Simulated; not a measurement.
System: tetradymite Bi₂Se₃. Method: PBEsol (plane waves, PAW).

Settings: plane-wave cutoff 520 eV, 10×10×10 k mesh, Fermi–Dirac smearing 0.01 eV, scalar-relativistic PAW data made under PBE.

Computed at the level's own relaxed cell.

**Question.** What does this level give for the bulk modulus, pressure derivative B′ of the bulk modulus, lattice parameter a and volume per atom?

**Answer.** 
* **bulk modulus**: 28.6 GPa
* **pressure derivative B′ of the bulk modulus**: 17.6
* **lattice parameter a**: 4.130 Å
* **volume per atom**: 28.17 Å³/atom

Measured, for comparison: lattice constant a 4.143 Å (temperature not stated, not corrected to a static lattice; as tabulated in Luo et al. (2012), arXiv:1308.1523). Computed (rounded) less measured: lattice constant a -0.3 %. A static lattice is as a rule a little smaller and stiffer than an uncorrected measurement, which can account for part of this.

Note: the cell comes from a level without a dispersion term, which matters for the spacing of layers, chains or molecules; the bulk modulus comes from volumes at which shape and atoms were relaxed.

Spin–orbit coupling is not included; it can shift volumes and moduli of such heavy elements.

The computed numbers hold no vibrational or temperature effects.

Computing time: around 29 core-minutes (rough).
